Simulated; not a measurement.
## Data sheet: HoN (DFT)

HoN:
```yaml
crystal:
  lattice:
    - [0.00000, 2.42722, 2.42722]
    - [2.42722, 0.00000, 2.42722]
    - [2.42722, 2.42722, 0.00000]
  atoms:
    - { symbol: Ho, position: [0.00000, 0.00000, 0.00000], spin: 4.0 }
    - { symbol: N, position: [0.50000, 0.50000, 0.50000] }
```

Space group Fm-3m (No. 225), rock salt; conventional cell a = b = c = 4.8544 Å, α = β = γ = 90.00°.

Method: the unnamed program at the r²SCAN level (PAW). Structure relaxed to zero pressure with the same functional. Other levels are named where they apply.

### Cell and energy

```json
{
  "volume_per_atom": "14.30 Å³",
  "density": "10.39 g/cm³"
}
```

### Electronic structure

```json
{
  "electronic_character": "gap nearly or fully closed (0.06 eV on the 15×15×15 k-mesh), with almost no states at the Fermi level",
  "Density of states at the Fermi level": "0.00 states/eV per atom (mean over ±0.08 eV)"
}
```

### Magnetism

```json
{
 "magnetic_order": "ferromagnetic",
 "net_moment": "2.00 μB per atom (spin only, without the orbital moment of Ho)"
}
```

Measured values beside these (the calculation is for a static lattice, so differences also hold thermal and zero-point effects unless the basis says static lattice):

```tsv
quantity	measured	r²SCAN	basis and source
gap (eV)	1.48	0.06 on the k-mesh (indirect, not the direct optical gap; no spin–orbit coupling)	optical gap; temperature not stated; as given in Anna Galler, Leonid V Pourovskii, New Journal of Physics (2022), arXiv:2112.11076
```

The workflow started from an entry of the Crystallography Open Database (COD). Whether it is the stable phase at ambient conditions was not checked. The cell was relaxed with r²SCAN under the symmetry of its start; whether a distortion lowers the energy is not shown. Spin order of the final state: ferromagnetic, the only order run, not a proven ground state. The cell computed holds one magnetic atom, so no antiferromagnetic order was within reach. Caveat: open 4f shells can settle in a state that is not the lowest. Other orbital occupations within this spin state were not tried. No Hubbard U is applied. Spin–orbit coupling is left out wherever it is not named.

Potentials: the later of the program's two PAW sets.
